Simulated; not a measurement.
Computed properties of SiC

SiC:
```yaml
crystal:
  lattice:
    - [3.09198, 0.00000, 0.00000]
    - [-1.54599, 2.67773, 0.00000]
    - [0.00000, 0.00000, 5.07436]
  atoms:
    - { symbol: Si, position: [0.66667, 0.33333, 0.00052] }
    - { symbol: Si, position: [0.33333, 0.66667, 0.50052] }
    - { symbol: C, position: [0.66667, 0.33333, 0.62468] }
    - { symbol: C, position: [0.33333, 0.66667, 0.12468] }
```

Space group P6_3mc (No. 186), wurtzite; conventional cell a = b = 3.0920 Å, c = 5.0744 Å, α = β = 90.00°, γ = 120.00°.

Method: PBE (plane waves, PAW). Structure relaxed to zero pressure with the same functional. Other levels are named where they apply.

Cell and energy:

```
Item                                                           Value
-----------------------------------------------------  -------------
Volume per atom                                             10.50 Å³
Density                                                   3.17 g/cm³
Formation energy from the elements (no fitted shifts)  -200 meV/atom
```

Electronic structure:

```
Property                                                                                         Value
--------------------------------------------------------------  --------------------------------------
Band gap                                                                            2.31 eV (indirect)
Valence-band maximum                                                                              at Γ
Conduction-band minimum                                                    at K (2 equivalent valleys)
Smallest direct gap on the standard path                                                       3.94 eV
Electron effective mass                                         0.27, 0.44, 0.44 mₑ (principal values)
Weight of the conduction-edge state by species (Voronoi cells)                         Si 60 %, C 40 %
Hole effective mass, band 1 of 2 at the edge                             2.4 along x, 1.5 along z (mₑ)
Hole effective mass, band 2 of 2 at the edge                            0.32 along x, 1.5 along z (mₑ)
Weight of the valence-edge state by species (Voronoi cells)                            C 81 %, Si 19 %
HSE06 gap on the PBE cell                                                                      3.19 eV
```

Mechanics:

```
Item                                                                                                          Value
-----------------------------------------------------------  ------------------------------------------------------
Bulk modulus (Birch–Murnaghan fit)                                                                          213 GPa
Pressure derivative B′                                                                                          3.9
Elastic constants (relaxed ions, GPa)                        C11 = 493, C12 = 101, C13 = 50.2, C33 = 531, C44 = 151
Mechanical stability                                                         stable (all eigenvalues of C positive)
Hill bulk and shear moduli                                                                          213 and 184 GPa
Young's modulus                                                                                             429 GPa
Poisson's ratio                                                                                                0.16
Debye temperature from the elastic constants                                                                 1140 K
Piezoelectric stress constants (proper, relaxed ions, C/m²)         e15 = e24 = 0.04, e31 = e32 = 0.15, e33 = -0.35
```

Dielectric response:

```
Item                                                                          Value
--------------------------------------------------------  -------------------------
Electronic dielectric constant ε∞ (DFPT)                  6.96 (xx = yy), 7.32 (zz)
Static dielectric constant ε0 (ions relaxed, cell fixed)  10.2 (xx = yy), 11.4 (zz)
Born charges (a third of the trace)                             Si +2.73, C -2.73 e
Largest static χ(2) component                                               13 pm/V
```

Phonons:

```
Quantity                                                                   Value
--------------------------------------------------  ----------------------------
Highest zone-centre frequency (without LO–TO term)                      815 cm⁻¹
Zone-centre stability                                     no imaginary mode at Γ
Dynamical stability on the path                     stable (no imaginary branch)
Zero-point energy                                                 108.0 meV/atom
Vibrational entropy at 300 K                              8.8 J/(K·mol of atoms)
```

Charges:

```
Property                    Result
-------------  -------------------
Bader charges  Si +2.76, C -2.76 e
```

Measured values beside these (the calculation is for a static lattice, so differences also hold thermal and zero-point effects unless the basis says static lattice):

| quantity | measured | PBE | basis and source |
|---|---|---|---|
| gap (eV) | 3.33 | 2.31; HSE06 3.19 | temperature not stated; as given in Daiki Deguchi, Kazunori Sato, Hiori Kino et al., Japanese Journal of Applied Physics (2016), arXiv:1512.06930 |
| a (Å) | 3.076 | 3.092 | room temperature; as given in Beate Paulus, Fa-Jian Shi, Hermann Stoll, Journal of Physics Condensed Matter (1997), arXiv:cond-mat/9701136 |
| c (Å) | 5.048 | 5.074 | room temperature; as given in Beate Paulus, Fa-Jian Shi, Hermann Stoll, Journal of Physics Condensed Matter (1997), arXiv:cond-mat/9701136 |

The cell was relaxed with PBE under the symmetry of its start. The references are the lowest solids computed at this level, not always the standard phases.

Potentials: the later of the program's two PAW sets.
